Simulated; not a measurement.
# BH₄+ (triplet): one geometry, many settings at distance B1–H5 = 1.132 Å, part 2 of 2

Gaussian basis; the settings change from run to run. Earlier steps stand in the parts before.

## (5) MRCISD+Q(relaxed)(4,8)/6-31G*

in.yaml

```yaml
crystal:
  periodic: [false, false, false]
  atoms:
    - {symbol: B, position_ang: [0.003254, -0.003264, -0.007049]}
    - {symbol: H, position_ang: [0.475728, 0.483030, 1.050255]}
    - {symbol: H, position_ang: [-0.482537, -0.474149, 1.051196]}
    - {symbol: H, position_ang: [-0.468659, 0.468138, -1.071326]}
    - {symbol: H, position_ang: [0.440568, -0.442006, -0.954512]}
basis:
  gaussian: {orbitals: "6-31G*"}
total_charge: 1
magnetization: {spin_polarized: false, initial_magnetization: 2}
hamiltonian: {pseudopotentials: {relativity: none}}
correlation: {method: fic_mrcisd_q_relaxed, electrons: outside_noble_gas, active_space: {window: {electrons: 4, orbitals: 8}, states: [{multiplicity: 3, weights: [1, 0.5, 0.5, 1]}], root: 3}}
scf: {lower_state_search: light}
```

On the command line:

```bash
$ dft run in.yaml --threads 1 --pin off --events-out ev --progress --plain --max-ram 2393MiB
```

Log:

```text
Functional definition: HF
  name "HF"
  cite "Fock, Z. Phys. 61, 126 (1930) doi:10.1007/BF01340294"
  parent pbe
  exchange = exact_x
  correlation = 0
442 factors; integrals over basis functions are off by at most 2.0e-7 eV
mean field evaluation 1: about -719.8375 eV, gradient 1.1e1 eV
mean field evaluation 2: about -719.8419 eV, gradient 1.1e1 eV
mean field evaluation 4: about -720.3380 eV, gradient 4.0e-1 eV
mean field evaluation 8: about -720.3390 eV, gradient 2.1e-4 eV
mean field -720.33899806 eV, -26.4719699155 hartree, gradient 6.7e-7 eV, S^2 2.000000; 0 other end points of the search recorded, 0 dependent functions left out
reference -720.33899806 eV, -26.4719699155 hartree; 5, 3 occupied and 18, 20 virtual orbitals, 442 factors
state -721.11784610 eV, -26.5005920531 hartree
state -714.43435300 eV, -26.2549782118 hartree
state -714.37111330 eV, -26.2526541956 hartree
state -711.92171640 eV, -26.1626405197 hartree
contracted CI cycle   1: correlation 0.00000000 eV, 0.0000000000 hartree, residual 1.06e1 eV
contracted CI cycle   2: correlation -1.71179234 eV, -0.0629072081 hartree, residual 2.38e0 eV
contracted CI cycle   3: correlation -1.80973835 eV, -0.0665066577 hartree, residual 8.63e-1 eV
contracted CI cycle   4: correlation -1.82422878 eV, -0.0670391710 hartree, residual 3.81e-1 eV
contracted CI cycle   5: correlation -1.82720988 eV, -0.0671487246 hartree, residual 1.67e-1 eV
contracted CI cycle   6: correlation -1.82778493 eV, -0.0671698572 hartree, residual 7.73e-2 eV
contracted CI cycle   7: correlation -1.82789732 eV, -0.0671739874 hartree, residual 3.20e-2 eV
contracted CI cycle   8: correlation -1.82791468 eV, -0.0671746253 hartree, residual 1.18e-2 eV
contracted CI cycle   9: correlation -1.82791706 eV, -0.0671747129 hartree, residual 4.32e-3 eV
contracted CI cycle  10: correlation -1.82791741 eV, -0.0671747260 hartree, residual 1.75e-3 eV
contracted CI cycle  11: correlation -1.82791747 eV, -0.0671747281 hartree, residual 7.06e-4 eV
state -721.11784610 eV, -26.5005920531 hartree; corrected -723.01884794 eV, -26.5704525822 hartree
contracted CI cycle   1: correlation 0.00000000 eV, 0.0000000000 hartree, residual 1.09e1 eV
contracted CI cycle   2: correlation -2.02791773 eV, -0.0745246020 hartree, residual 2.80e0 eV
contracted CI cycle   3: correlation -2.24624594 eV, -0.0825480156 hartree, residual 1.59e0 eV
contracted CI cycle   4: correlation -2.34099805 eV, -0.0860300916 hartree, residual 1.20e0 eV
contracted CI cycle   5: correlation -2.37381547 eV, -0.0872361095 hartree, residual 6.86e-1 eV
contracted CI cycle   6: correlation -2.39218838 eV, -0.0879113015 hartree, residual 8.03e-1 eV
contracted CI cycle   7: correlation -2.38387360 eV, -0.0876057389 hartree, residual 4.77e-1 eV
contracted CI cycle   8: correlation -2.38597903 eV, -0.0876831122 hartree, residual 1.87e-1 eV
contracted CI cycle   9: correlation -2.38671944 eV, -0.0877103217 hartree, residual 9.11e-2 eV
contracted CI cycle  10: correlation -2.38698915 eV, -0.0877202331 hartree, residual 6.87e-2 eV
contracted CI cycle  11: correlation -2.38720683 eV, -0.0877282329 hartree, residual 6.94e-2 eV
contracted CI cycle  12: correlation -2.38742125 eV, -0.0877361129 hartree, residual 7.01e-2 eV
contracted CI cycle  13: correlation -2.38760073 eV, -0.0877427084 hartree, residual 5.73e-2 eV
contracted CI cycle  14: correlation -2.38765256 eV, -0.0877446133 hartree, residual 3.29e-2 eV
contracted CI cycle  15: correlation -2.38758304 eV, -0.0877420584 hartree, residual 1.51e-1 eV
contracted CI cycle  16: correlation -2.38767908 eV, -0.0877455877 hartree, residual 2.11e-2 eV
contracted CI cycle  17: correlation -2.38768583 eV, -0.0877458359 hartree, residual 1.01e-2 eV
contracted CI cycle  18: correlation -2.38768825 eV, -0.0877459249 hartree, residual 5.16e-3 eV
contracted CI cycle  19: correlation -2.38768883 eV, -0.0877459460 hartree, residual 2.31e-3 eV
contracted CI cycle  20: correlation -2.38768894 eV, -0.0877459500 hartree, residual 9.66e-4 eV
contracted CI cycle  21: correlation -2.38768896 eV, -0.0877459507 hartree, residual 3.97e-4 eV
state -714.43435300 eV, -26.2549782118 hartree; corrected -717.25076230 eV, -26.3584793446 hartree
contracted CI cycle   1: correlation 0.00000000 eV, 0.0000000000 hartree, residual 1.11e1 eV
contracted CI cycle   2: correlation -2.08529634 eV, -0.0766332269 hartree, residual 2.85e0 eV
contracted CI cycle   3: correlation -2.31047047 eV, -0.0849082236 hartree, residual 1.64e0 eV
contracted CI cycle   4: correlation -2.41518787 eV, -0.0887565173 hartree, residual 1.26e0 eV
contracted CI cycle   5: correlation -2.44285929 eV, -0.0897734231 hartree, residual 1.13e0 eV
contracted CI cycle   6: correlation -2.47592335 eV, -0.0909885048 hartree, residual 1.65e0 eV
contracted CI cycle   7: correlation -2.45493931 eV, -0.0902173557 hartree, residual 3.40e-1 eV
contracted CI cycle   8: correlation -2.45730671 eV, -0.0903043560 hartree, residual 1.68e-1 eV
contracted CI cycle   9: correlation -2.45794042 eV, -0.0903276445 hartree, residual 8.57e-2 eV
contracted CI cycle  10: correlation -2.45826734 eV, -0.0903396585 hartree, residual 8.63e-2 eV
contracted CI cycle  11: correlation -2.45854511 eV, -0.0903498662 hartree, residual 8.26e-2 eV
contracted CI cycle  12: correlation -2.45916151 eV, -0.0903725185 hartree, residual 2.26e-1 eV
contracted CI cycle  13: correlation -2.45878363 eV, -0.0903586317 hartree, residual 1.68e-1 eV
contracted CI cycle  14: correlation -2.45891883 eV, -0.0903636003 hartree, residual 5.89e-2 eV
contracted CI cycle  15: correlation -2.45900150 eV, -0.0903666385 hartree, residual 2.96e-2 eV
contracted CI cycle  16: correlation -2.45902206 eV, -0.0903673940 hartree, residual 1.60e-2 eV
contracted CI cycle  17: correlation -2.45902816 eV, -0.0903676179 hartree, residual 8.76e-3 eV
contracted CI cycle  18: correlation -2.45902994 eV, -0.0903676836 hartree, residual 5.53e-3 eV
contracted CI cycle  19: correlation -2.45903037 eV, -0.0903676992 hartree, residual 2.76e-3 eV
contracted CI cycle  20: correlation -2.45903033 eV, -0.0903676980 hartree, residual 2.10e-3 eV
contracted CI cycle  21: correlation -2.45903041 eV, -0.0903677008 hartree, residual 1.33e-3 eV
contracted CI cycle  22: correlation -2.45903044 eV, -0.0903677019 hartree, residual 4.65e-4 eV
state -714.37111330 eV, -26.2526541956 hartree; corrected -717.28653538 eV, -26.3597939808 hartree
contracted CI cycle   1: correlation 0.00000000 eV, 0.0000000000 hartree, residual 1.03e1 eV
contracted CI cycle   2: correlation -1.73608807 eV, -0.0638000596 hartree, residual 2.46e0 eV
contracted CI cycle   3: correlation -1.85094944 eV, -0.0680211372 hartree, residual 9.66e-1 eV
contracted CI cycle   4: correlation -1.87429155 eV, -0.0688789438 hartree, residual 5.76e-1 eV
contracted CI cycle   5: correlation -1.90210426 eV, -0.0699010422 hartree, residual 1.42e0 eV
contracted CI cycle   6: correlation -1.86650626 eV, -0.0685928400 hartree, residual 7.16e-1 eV
contracted CI cycle   7: correlation -1.87789524 eV, -0.0690113771 hartree, residual 4.65e-1 eV
contracted CI cycle   8: correlation -1.88143755 eV, -0.0691415547 hartree, residual 3.51e-1 eV
contracted CI cycle   9: correlation -1.93792762 eV, -0.0712175266 hartree, residual 6.86e0 eV
contracted CI cycle  10: correlation -1.88521345 eV, -0.0692803164 hartree, residual 1.16e0 eV
contracted CI cycle  11: correlation -1.89024961 eV, -0.0694653921 hartree, residual 1.74e-1 eV
contracted CI cycle  12: correlation -1.92308603 eV, -0.0706721080 hartree, residual 5.68e0 eV
contracted CI cycle  13: correlation -1.88845333 eV, -0.0693993800 hartree, residual 2.50e-1 eV
contracted CI cycle  14: correlation -1.89438071 eV, -0.0696172070 hartree, residual 1.51e0 eV
contracted CI cycle  15: correlation -1.90878357 eV, -0.0701465022 hartree, residual 3.45e0 eV
contracted CI cycle  16: correlation -1.89238586 eV, -0.0695438977 hartree, residual 1.62e-1 eV
contracted CI cycle  17: correlation -1.89483637 eV, -0.0696339523 hartree, residual 6.23e-1 eV
contracted CI cycle  18: correlation -1.89081652 eV, -0.0694862256 hartree, residual 1.61e-1 eV
contracted CI cycle  19: correlation -1.89150295 eV, -0.0695114514 hartree, residual 1.90e-1 eV
contracted CI cycle  20: correlation -1.88906735 eV, -0.0694219448 hartree, residual 5.14e-1 eV
contracted CI cycle  21: correlation -1.91087513 eV, -0.0702233657 hartree, residual 8.96e0 eV
contracted CI cycle  22: correlation -1.89039774 eV, -0.0694708354 hartree, residual 5.83e-1 eV
contracted CI cycle  23: correlation -1.89111695 eV, -0.0694972660 hartree, residual 6.52e-2 eV
contracted CI cycle  24: correlation -1.89318265 eV, -0.0695731790 hartree, residual 5.13e0 eV
contracted CI cycle  25: correlation -1.89108848 eV, -0.0694962198 hartree, residual 9.31e-2 eV
contracted CI cycle  26: correlation -1.89085280 eV, -0.0694875587 hartree, residual 1.96e-1 eV
contracted CI cycle  27: correlation -1.89102168 eV, -0.0694937650 hartree, residual 6.58e-2 eV
contracted CI cycle  28: correlation -1.89122483 eV, -0.0695012304 hartree, residual 1.34e-1 eV
contracted CI cycle  29: correlation -1.89133168 eV, -0.0695051573 hartree, residual 9.62e-2 eV
contracted CI cycle  30: correlation -1.89127355 eV, -0.0695030210 hartree, residual 6.94e-2 eV
contracted CI cycle  31: correlation -1.89129949 eV, -0.0695039744 hartree, residual 3.64e-2 eV
contracted CI cycle  32: correlation -1.89116960 eV, -0.0694992011 hartree, residual 1.69e-1 eV
contracted CI cycle  33: correlation -1.89122234 eV, -0.0695011389 hartree, residual 4.58e-2 eV
contracted CI cycle  34: correlation -1.89122226 eV, -0.0695011360 hartree, residual 4.38e-2 eV
contracted CI cycle  35: correlation -1.89124246 eV, -0.0695018785 hartree, residual 7.59e-2 eV
contracted CI cycle  36: correlation -1.89144663 eV, -0.0695093817 hartree, residual 1.10e-1 eV
contracted CI cycle  37: correlation -1.89161794 eV, -0.0695156770 hartree, residual 1.18e-1 eV
contracted CI cycle  38: correlation -1.89140732 eV, -0.0695079369 hartree, residual 1.40e-1 eV
contracted CI cycle  39: correlation -1.89144041 eV, -0.0695091531 hartree, residual 2.60e-1 eV
contracted CI cycle  40: correlation -1.89129967 eV, -0.0695039810 hartree, residual 2.55e-2 eV
contracted CI cycle  41: correlation -1.89131348 eV, -0.0695044886 hartree, residual 3.79e-2 eV
contracted CI cycle  42: correlation -1.89127766 eV, -0.0695031720 hartree, residual 5.75e-2 eV
contracted CI cycle  43: correlation -1.89130621 eV, -0.0695042212 hartree, residual 1.27e-1 eV
contracted CI cycle  44: correlation -1.89124563 eV, -0.0695019949 hartree, residual 5.45e-2 eV
contracted CI cycle  45: correlation -1.89132730 eV, -0.0695049964 hartree, residual 7.22e-2 eV
contracted CI cycle  46: correlation -1.89136030 eV, -0.0695062089 hartree, residual 4.15e-2 eV
contracted CI cycle  47: correlation -1.89132779 eV, -0.0695050142 hartree, residual 1.49e-1 eV
contracted CI cycle  48: correlation -1.89135082 eV, -0.0695058607 hartree, residual 1.16e-2 eV
contracted CI cycle  49: correlation -1.89136003 eV, -0.0695061993 hartree, residual 4.18e-2 eV
contracted CI cycle  50: correlation -1.89139037 eV, -0.0695073139 hartree, residual 7.82e-2 eV
contracted CI cycle  51: correlation -1.89137274 eV, -0.0695066663 hartree, residual 2.83e-2 eV
contracted CI cycle  52: correlation -1.89138761 eV, -0.0695072125 hartree, residual 7.10e-2 eV
contracted CI cycle  53: correlation -1.89135990 eV, -0.0695061944 hartree, residual 1.89e-2 eV
contracted CI cycle  54: correlation -1.89136101 eV, -0.0695062350 hartree, residual 8.49e-3 eV
contracted CI cycle  55: correlation -1.89136098 eV, -0.0695062339 hartree, residual 6.77e-3 eV
contracted CI cycle  56: correlation -1.89136134 eV, -0.0695062472 hartree, residual 1.30e-2 eV
contracted CI cycle  57: correlation -1.89134766 eV, -0.0695057445 hartree, residual 5.26e-2 eV
contracted CI cycle  58: correlation -1.89135445 eV, -0.0695059941 hartree, residual 1.20e-2 eV
contracted CI cycle  59: correlation -1.89134841 eV, -0.0695057720 hartree, residual 6.27e-2 eV
contracted CI cycle  60: correlation -1.89135254 eV, -0.0695059238 hartree, residual 6.15e-2 eV
contracted CI cycle  61: correlation -1.89136184 eV, -0.0695062655 hartree, residual 7.15e-3 eV
contracted CI cycle  62: correlation -1.89135385 eV, -0.0695059719 hartree, residual 6.48e-2 eV
contracted CI cycle  63: correlation -1.89136033 eV, -0.0695062102 hartree, residual 6.85e-3 eV
contracted CI cycle  64: correlation -1.89136134 eV, -0.0695062471 hartree, residual 2.87e-2 eV
contracted CI cycle  65: correlation -1.89135956 eV, -0.0695061817 hartree, residual 2.74e-3 eV
contracted CI cycle  66: correlation -1.89135977 eV, -0.0695061895 hartree, residual 4.93e-3 eV
contracted CI cycle  67: correlation -1.89136842 eV, -0.0695065074 hartree, residual 1.43e-1 eV
contracted CI cycle  68: correlation -1.89135988 eV, -0.0695061934 hartree, residual 1.19e-2 eV
contracted CI cycle  69: correlation -1.89136031 eV, -0.0695062092 hartree, residual 2.42e-3 eV
contracted CI cycle  70: correlation -1.89135998 eV, -0.0695061973 hartree, residual 6.83e-3 eV
contracted CI cycle  71: correlation -1.89136011 eV, -0.0695062021 hartree, residual 1.85e-3 eV
contracted CI cycle  72: correlation -1.89136010 eV, -0.0695062018 hartree, residual 1.06e-3 eV
contracted CI cycle  73: correlation -1.89136011 eV, -0.0695062021 hartree, residual 1.86e-3 eV
contracted CI cycle  74: correlation -1.89136047 eV, -0.0695062154 hartree, residual 9.79e-3 eV
contracted CI cycle  75: correlation -1.89136195 eV, -0.0695062696 hartree, residual 2.25e-2 eV
contracted CI cycle  76: correlation -1.89136183 eV, -0.0695062652 hartree, residual 1.70e-2 eV
contracted CI cycle  77: correlation -1.89136727 eV, -0.0695064653 hartree, residual 1.27e-1 eV
contracted CI cycle  78: correlation -1.89136018 eV, -0.0695062047 hartree, residual 2.84e-3 eV
contracted CI cycle  79: correlation -1.89136024 eV, -0.0695062069 hartree, residual 1.48e-3 eV
contracted CI cycle  80: correlation -1.89136019 eV, -0.0695062049 hartree, residual 2.72e-3 eV
contracted CI cycle  81: correlation -1.89136020 eV, -0.0695062052 hartree, residual 4.00e-3 eV
contracted CI cycle  82: correlation -1.89136014 eV, -0.0695062032 hartree, residual 9.08e-4 eV
contracted CI cycle  83: correlation -1.89136018 eV, -0.0695062048 hartree, residual 2.63e-3 eV
contracted CI cycle  84: correlation -1.89136056 eV, -0.0695062184 hartree, residual 9.78e-3 eV
contracted CI cycle  85: correlation -1.89135959 eV, -0.0695061829 hartree, residual 3.64e-2 eV
contracted CI cycle  86: correlation -1.89136026 eV, -0.0695062076 hartree, residual 8.47e-4 eV
contracted CI cycle  87: correlation -1.89136028 eV, -0.0695062081 hartree, residual 1.29e-3 eV
contracted CI cycle  88: correlation -1.89136025 eV, -0.0695062071 hartree, residual 1.55e-3 eV
contracted CI cycle  89: correlation -1.89136025 eV, -0.0695062070 hartree, residual 1.51e-3 eV
contracted CI cycle  90: correlation -1.89136025 eV, -0.0695062071 hartree, residual 1.43e-3 eV
contracted CI cycle  91: correlation -1.89136028 eV, -0.0695062082 hartree, residual 1.60e-3 eV
contracted CI cycle  92: correlation -1.89136029 eV, -0.0695062086 hartree, residual 7.55e-4 eV
contracted CI cycle  93: correlation -1.89136028 eV, -0.0695062084 hartree, residual 1.00e-3 eV
contracted CI cycle  94: correlation -1.89136029 eV, -0.0695062085 hartree, residual 4.03e-4 eV
state -711.92171640 eV, -26.1626405197 hartree; corrected -713.93490271 eV, -26.2366237521 hartree
Total energy: -713.93490271 eV, -26.2366237521 hartree
```

Wall time 20 s (1 thread of Arm Neoverse V1, shared host); peak memory 0.27 GiB.

From the report: 784 determinants; active occupations (of the averaged states) 1.62, 1.15, 0.84, 0.34, 0.03, 0.01, 0.00, 0.00.

## (6) CCSDT(Q) on UHF/cc-pVDZ

in.yaml

```yaml
crystal:
  periodic: [false, false, false]
  atoms:
    - {symbol: B, position_ang: [0.003254, -0.003264, -0.007049]}
    - {symbol: H, position_ang: [0.475728, 0.483030, 1.050255]}
    - {symbol: H, position_ang: [-0.482537, -0.474149, 1.051196]}
    - {symbol: H, position_ang: [-0.468659, 0.468138, -1.071326]}
    - {symbol: H, position_ang: [0.440568, -0.442006, -0.954512]}
basis:
  gaussian: {orbitals: cc-pVDZ}
total_charge: 1
magnetization: {spin_polarized: true, initial_magnetization: 2}
correlation: {method: ccsdt_q, electrons: valence, diis_vectors: 12}
accuracy: high
scf: {lower_state_search: off}
output: {forces: true}
```

Launched as before.

Log:

```text
Functional definition: HF
  name "HF"
  cite "Fock, Z. Phys. 61, 126 (1930) doi:10.1007/BF01340294"
  parent pbe
  exchange = exact_x
  correlation = 0
these checks for a lower state are left out or cut short: starts, cluster_reference, orbital_swaps, neighbouring_geometries, increment
730 factors; integrals over basis functions are off by at most 2.8e-9 eV
mean field evaluation 1: about -720.1259 eV, gradient 9.1e0 eV
mean field evaluation 2: about -720.1264 eV, gradient 9.1e0 eV
mean field evaluation 4: about -720.7894 eV, gradient 5.8e-1 eV
mean field evaluation 8: about -720.7944 eV, gradient 2.3e-8 eV
mean field -720.79441166 eV, -26.4887060564 hartree, gradient 1.5e-8 eV, S^2 2.011286; 0 other end points of the search recorded, 0 dependent functions left out
1 core orbitals not correlated: weight in the atoms' cores, before any rotation towards them, 1.000 or more for the frozen orbitals, at most 0.000 for the correlated occupied ones
reference -720.79441166 eV, -26.4887060564 hartree; 4, 2 occupied and 29, 31 virtual orbitals, 730 factors
second order -2.31290114 eV of doubles, -0.00000000 eV of singles
cycle   1  -2.77512195 eV  change   -4.6e-1 eV  update   5.0e-2
cycle   2  -3.01036885 eV  change   -2.4e-1 eV  update   2.1e-2
cycle   3  -3.02056288 eV  change   -1.0e-2 eV  update   5.4e-3
cycle   4  -3.02197874 eV  change   -1.4e-3 eV  update   1.8e-3
cycle   5  -3.02115309 eV  change    8.3e-4 eV  update   6.7e-4
cycle   6  -3.02123184 eV  change   -7.9e-5 eV  update   2.2e-4
cycle   7  -3.02134917 eV  change   -1.2e-4 eV  update   9.8e-5
cycle   8  -3.02132328 eV  change    2.6e-5 eV  update   4.1e-5
cycle   9  -3.02131227 eV  change    1.1e-5 eV  update   1.4e-5
cycle  10  -3.02131955 eV  change   -7.3e-6 eV  update   5.3e-6
cycle  11  -3.02131998 eV  change   -4.4e-7 eV  update   1.9e-6
cycle  12  -3.02131855 eV  change    1.4e-6 eV  update   6.3e-7
cycle  13  -3.02131855 eV  change   -4.6e-9 eV  update   1.9e-7
cycle  14  -3.02131859 eV  change   -3.7e-8 eV  update   6.6e-8
cycle  15  -3.02131859 eV  change  -8.0e-10 eV  update   2.5e-8
cycle  16  -3.02131859 eV  change    4.3e-9 eV  update   1.4e-8
cycle  17  -3.02131859 eV  change   -5.4e-9 eV  update   1.5e-8
cycle  18  -3.02131860 eV  change   -5.6e-9 eV  update   5.0e-9
cycle  19  -3.02131860 eV  change   -1.2e-9 eV  update   1.7e-9
cycle  20  -3.02131860 eV  change   3.1e-10 eV  update  5.5e-10
perturbative correction -0.00095658 eV, -0.0000351535 hartree
the calculation of the forces begins
Total energy: -723.81668683 eV, -26.5997726205 hartree
Atom 0 at     0.003254    -0.003264    -0.007049 Å, force    -1.003271     1.007177     2.816775 eV/Å
Atom 1 at     0.475728     0.483030     1.050255 Å, force     0.056996     0.140485     0.151889 eV/Å
Atom 2 at    -0.482537    -0.474149     1.051196 Å, force    -0.140401    -0.056687     0.152083 eV/Å
Atom 3 at    -0.468659     0.468138    -1.071326 Å, force    -0.231980     0.231945    -0.303621 eV/Å
Atom 4 at     0.440568    -0.442006    -0.954512 Å, force     1.318655    -1.322920    -2.817125 eV/Å
Dipole moment:    -0.025040     0.025074     0.005712 e Å
Checks for a lower state left out: starts, cluster_reference, orbital_swaps, neighbouring_geometries, increment
```

Run time: 35 s. Hardware: 1 thread of Arm Neoverse V1, shared host; peak memory 0.74 GiB.

From the report: ⟨S²⟩ of the determinant 2.011 (pure triplet: 2.00); correlation -3.0223 eV; T1 0.012; largest double amplitude 0.03.

## (7) The runs in one table

Where basis and cores are those of an earlier FCI/cc-pVDZ run (-723.8161 eV), and the state is the same kind, the miss against it is given.

| level | correlated | functions | energy (eV) | from FCI (meV) | time |
| --- | --- | --- | --- | --- | --- |
| NEVPT2(4,5)/def2-mTZVP | outside noble gas | 31 | -722.6630 |  | 0.24 s |
| CCSD(T) on ROHF/6-31++G** | valence | 43 | -723.7868 |  | 0.57 s |
| CCSDT on UHF/cc-pVDZ | outside noble gas | 34 | -723.8157 | 0.3 | 2 s |
| MRCISD+Q(relaxed)(4,8)/6-31G* (excited root 3 of an average) | outside noble gas | 23 | -713.9349 |  | 20 s |
| CCSDT(Q) on UHF/cc-pVDZ | valence | 34 | -723.8167 | -0.6 | 35 s |

## (8) Summary of results

The summary covers parts 1 to 2.

| quantity | value |
| --- | --- |
| runs | 5 |
| quickest | NEVPT2(4,5)/def2-mTZVP, 0.24 s |
| slowest | CCSDT(Q) on UHF/cc-pVDZ, 35 s |

Total energies in different bases, with other cores or another treatment of relativity can't be set against each other. CCSDT(Q) on UHF/cc-pVDZ took 144 times as long as NEVPT2(4,5)/def2-mTZVP; the jobs differ in more than the method. Among the correlated runs with a miss given, it spans -1 to +0 meV.
